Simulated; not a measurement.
System: zinc-blende MgTe (metastable phase). Method: r²SCANh (plane waves, PAW).

Run with plane-wave cutoff 520 eV, 8×8×8 k mesh, Fermi–Dirac smearing 0.01 eV, scalar-relativistic PAW data made under PBE.

Computed points:

```
V (Å³/atom)  E − E_lowest (meV/atom)
-----------  -----------------------
31.953                         10.82
32.793                          2.55
33.531                          0.00
34.475                          2.39
35.316                          9.22
```

Problem. Estimate the bulk modulus and its pressure derivative from these points.

Solution. V0 = 33.630 Å³/atom, B0 = 38.1 GPa, B′ = 4.1 (fit to the energies at full precision).

Measured, for comparison: equilibrium volume per atom 33.08 Å³/atom (room temperature, no zero-point or thermal correction, from epitaxial CdTe/MgTe superlattices; as tabulated in Lucero et al. (2012), arXiv:1111.4515). Computed (rounded) less measured: equilibrium volume per atom +1.7 %.

Spin–orbit coupling is not included.

The program is a quantum-chemistry and plane-wave code.
